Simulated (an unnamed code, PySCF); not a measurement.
A calculation on cubic BN returned lattice constant a 3.627 Å, bulk modulus 374 GPa.

For reference: lattice constant a 3.593 Å (measured, corrected for zero-point motion; as tabulated in Goldzak et al. (2022), arXiv:2208.04865); bulk modulus 410 GPa (measured, 0 K value with the zero-point phonon effect removed, our sources range from 388 to 410; as tabulated in Mejia-Rodriguez and Trickey (2018), arXiv:1807.09216).

### Question
Which level of theory produced these numbers?
A. Hartree–Fock (unnamed code)
B. MP2 (PySCF)
C. PBE0 (PySCF)
D. PBE (PySCF)

### Answer
D, PBE (PySCF)

The others give: PBE0 3.601 Å, 401 GPa; Hartree–Fock 3.598 Å, 431 GPa; MP2 3.596 Å, 399 GPa.

Unless a cell is named, each level is at its own relaxed cell (Hartree–Fock 5.82, MP2 5.81, PBE 5.96, PBE0 5.84 Å³/atom).
